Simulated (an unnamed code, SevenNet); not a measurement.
For rock-salt SrS, the machine-learned potential SevenNet-0 (trained on PBE and PBE+U data) gives:

```
Property                          Result
------------------------------  --------
equilibrium lattice constant a   6.065 Å
bulk modulus B0                 49.5 GPa
```

Q: What does Hartree–Fock in the unnamed code (plane waves, PAW) give for the same quantities?

A: 
- lattice constant a: 6.213 Å (rises by 2.4 %)
- bulk modulus: 46.7 GPa (shrinks by 5.7 %)

For comparison: lattice constant a 6.024 Å (measured, temperature not stated, no zero-point or thermal correction; as tabulated in Roshan et al. (2021), arXiv:2110.13857).

Changes are worked out from the printed values.

Unless a cell is named, each level is at its own relaxed cell (SevenNet-0 27.88, Hartree–Fock 29.98 Å³/atom).

The unnamed code's density-functional and Hartree–Fock values are scalar-relativistic unless marked +SOC, with PAW data made under PBE.

The unnamed code is an electronic-structure program.
